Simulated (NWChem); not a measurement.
**C2H3F (SMILES C=CF): TPSSh/6-31G(d) (density fitting with ahlrichs coulomb fitting, spherical functions)**

Aim: the vertical ionisation energy of C2H3F at TPSSh/6-31G* (density fitting with ahlrichs coulomb fitting, spherical functions), from 2 runs. 

The calculation is run with NWChem 7.3.0.

**Measured values to compare with.**

NIST CCCBDB quotes, for the gas: dipole moment 1.43 D.

How close the calculation comes is told below.

**1. The system as given**

The species is C2H3F (6 atoms), meant as a singlet with charge 0. As SMILES, `C=CF`. The shape is that of a PBE0-D4/def2-TZVP optimisation.

Bond lengths: C1–C2 1.316 Å, C2–F3 1.336 Å, C1–H4 1.082 Å, C1–H5 1.081 Å, C2–H6 1.084 Å. Angles: C1–C2–F3 122.3°, C1–C2–H6 125.7°, F3–C2–H6 112.0°, C2–C1–H4 121.6°, C2–C1–H5 119.2°, H4–C1–H5 119.2°.

**2. A single-point energy at TPSSh/6-31G(d) (density fitting with ahlrichs coulomb fitting, spherical functions)**

Contents of geom.nw:

```
start geom
memory total 2200 mb
geometry units bohr noautosym nocenter noautoz
  C   -1.01327115   0.14437508  -0.83677073
  C    0.92596580  -0.03080254   0.71167086
  F    1.82585338  -2.25330943   1.50327713
  H   -1.97268510  -1.51801700  -1.54315035
  H   -1.66333693   1.99196031  -1.41672768
  H    1.97684250   1.54466213   1.49420645
end
basis spherical bse
  C library 6-31G*
  F library 6-31G*
  H library 6-31G*
end
basis "cd basis" spherical
  C library "ahlrichs coulomb fitting"
  F library "ahlrichs coulomb fitting"
  H library "ahlrichs coulomb fitting"
end
dft
  xc xctpssh
  grid fine
  convergence energy 1e-08
  maxiter 100
  mulliken
  noprint "final vectors analysis"
end
task dft energy
```

Launch:

```
$ nwchem geom.nw > geom.out
```

What it wrote:

```text
[...]
          Wavefunction type:  closed shell.
          No. of atoms     :     6
          No. of electrons :    24
[...]
          Charge           :     0
          Spin multiplicity:     1
[...]
          AO basis - number of functions:    48
[...]
              XC Information
              --------------
                  TPSS hybrid Method XC Functional
                     Hartree-Fock (Exact) Exchange  0.100
                  TPSS metaGGA Exchange Functional  0.900
             TPSS03 metaGGA Correlation Functional  1.000
[...]
 d= 0,ls=0.0,diis     1   -177.7685709189 -2.46D+02  1.68D-02  4.00D-01     0.5
[...]
 d= 0,ls=0.0,diis     8   -177.8196743629 -5.26D-09  5.82D-06  1.39D-07     3.0
         Total DFT energy =     -177.819674362856
      One electron energy =     -377.741413267420
           Coulomb energy =      154.571107150747
    Exchange-Corr. energy =      -22.442666122583
 Nuclear repulsion energy =       67.793297876400
[...]
      Total Density - Mulliken Population Analysis
     ---------------------------------------------
    Atom       Charge   Shell Charges
 -----------   ------   -------------------------------------------------------
    1 C    6     6.43   2.00  0.68  2.08  0.61  1.04  0.03
    2 C    6     5.78   2.00  0.69  1.96  0.44  0.63  0.07
    3 F    9     9.29   2.00  0.94  3.30  1.03  2.01  0.02
    4 H    1     0.82   0.53  0.29
    5 H    1     0.83   0.53  0.30
    6 H    1     0.84   0.54  0.30
[...]
```

Run time: 3.6 s. Hardware: 1 thread of Intel Xeon 6975P-C (Granite Rapids), shared host; peak memory 0.12 GiB.

**3. The doublet cation, same level**

Contents of c2h3f.nw:

```
start c2h3f
title "C2H3F"
memory stack 880 mb heap 220 mb global 1100 mb
charge 1
geometry units angstrom noautosym nocenter noautoz
 C    -0.536200    0.076400   -0.442800
 C     0.490000   -0.016300    0.376600
 F     0.966200   -1.192400    0.795500
 H    -1.043900   -0.803300   -0.816600
 H    -0.880200    1.054100   -0.749700
 H     1.046100    0.817400    0.790700
end
basis spherical bse
 * library 6-31G*
end
basis "cd basis" spherical
 * library "ahlrichs coulomb fitting"
end
dft
 xc xctpssh
 mult 2
 grid fine
 convergence energy 1e-08
 maxiter 100
 mulliken
 noprint "final vectors analysis"
end
task dft energy
```

Launch:

```
$ nwchem c2h3f.nw > c2h3f.out
```

What it wrote:

```text
[...]
          Wavefunction type:  spin polarized.
          No. of atoms     :     6
          No. of electrons :    23
[...]
          Charge           :     1
          Spin multiplicity:     2
[...]
          AO basis - number of functions:    48
[...]
              XC Information
              --------------
                  TPSS hybrid Method XC Functional
                     Hartree-Fock (Exact) Exchange  0.100
                  TPSS metaGGA Exchange Functional  0.900
             TPSS03 metaGGA Correlation Functional  1.000
[...]
 d= 0,ls=0.0,diis     1   -177.2923682948 -2.45D+02  2.61D-02  3.99D-01     0.8
[...]
 d= 0,ls=0.5,diis    80   -177.4505679045 -7.27D-09  1.27D-08  5.74D-10    47.6
[...]
         Total DFT energy =     -177.450567908793
      One electron energy =     -370.038740843786
           Coulomb energy =      146.890568880744
    Exchange-Corr. energy =      -22.095698675478
 Nuclear repulsion energy =       67.793302729728
[...]
      Total Density - Mulliken Population Analysis
     ---------------------------------------------
    Atom       Charge   Shell Charges
 -----------   ------   -------------------------------------------------------
    1 C    6     6.23   2.00  0.74  2.01  0.66  0.80  0.03
    2 C    6     5.63   2.00  0.74  1.89  0.46  0.46  0.08
    3 F    9     9.12   2.00  0.96  3.25  1.02  1.86  0.02
    4 H    1     0.67   0.51  0.16
    5 H    1     0.67   0.51  0.16
    6 H    1     0.68   0.52  0.17
[...]
      <S2> =      0.7526 (Exact =     0.7500)
[...]
```

It took 49 s on 1 thread of Intel Xeon 6975P-C (Granite Rapids), shared host; peak memory 0.11 GiB.

**4. Results**

Level: TPSSh/6-31G* (density fitting with ahlrichs coulomb fitting, spherical functions).

| quantity | value |
| --- | --- |
| singlet C2H3F: total energy | -177.81967 Eh |
| singlet C2H3F: dipole moment | 1.17 D |
| doublet cation: total energy | -177.45057 Eh |
| doublet cation: ⟨S²⟩ | 0.753 |
| vertical ionisation energy (to the doublet cation) | 10.044 eV |

What this shows: Removing an electron at fixed nuclei costs 10.04 eV (232 kcal/mol). At TPSSh/6-31G*: The measured dipole moment is 1.43 D (NIST CCCBDB); the computed value is 0.26 D (18 %) too low. Mulliken charges (doublet cation) run from -0.23 on C1 to +0.37 on C2.
